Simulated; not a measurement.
ZnCu2SnS4 in space group I-4 (No. 82; Pearson symbol tI16) is relaxed with LDA in a plane-wave PAW code. What lattice parameters of the conventional cell result?

a = 5.317 Å, c = 10.643 Å.

Give the free coordinates with the occupied sites.

In one choice of origin and axes:

| atom | site | symmetry | x | y | z |
|---|---|---|---|---|---|
| Cu | 2a | -4.. | 0.0000 | 0.0000 | 0.0000 |
| Cu | 2c | -4.. | 0.0000 | 0.5000 | 0.2500 |
| Zn | 2d | -4.. | 0.5000 | 0.0000 | 0.2500 |
| Sn | 2b | -4.. | 0.0000 | 0.0000 | 0.5000 |
| S | 8g | 1 | 0.2605 | 0.2697 | 0.3697 |

Is it a metal or does it have a gap at this level?

A gap of 0.14 eV, direct.

Measured, for comparison: c (Å) 10.871 [temperature not stated; as given in S. Poyyapakkam Ramkumar, Y. Gillet, A. Miglio et al., Physical review. B. (2016), arXiv:1610.05678] against 10.643. The calculation is for a static lattice.

The cell was relaxed with LDA under the symmetry of its start. No spin polarisation was allowed. Spin–orbit coupling is left out wherever it is not named.

Potentials: the later of the program's two PAW sets.
